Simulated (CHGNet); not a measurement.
# Rock-salt SrTe

The numbers are results of the machine-learned potential CHGNet-r²SCAN (trained on r²SCAN data), not measurements.

Cell: relaxed at this level.

| Item | Result |
|---|---|
| lattice parameter a | 6.680 Å |
| volume per atom | 37.25 Å³/atom |

Measured, for comparison: lattice constant a 6.659 Å (temperature not stated, not corrected to a static lattice, our sources range from 6.640 to 6.659; as tabulated in Roshan et al. (2021), arXiv:2110.13857); equilibrium volume per atom 36.91 Å³/atom (temperature not stated, not corrected to a static lattice; as tabulated in Roshan et al. (2021), arXiv:2110.13857). Computed (rounded) less measured: lattice constant a +0.3 % (+0.3 % to +0.6 % over the range), equilibrium volume per atom +0.9 %.

A machine-learned potential is trained on density-functional data: it inherits that level's misses and adds fitting errors of its own.
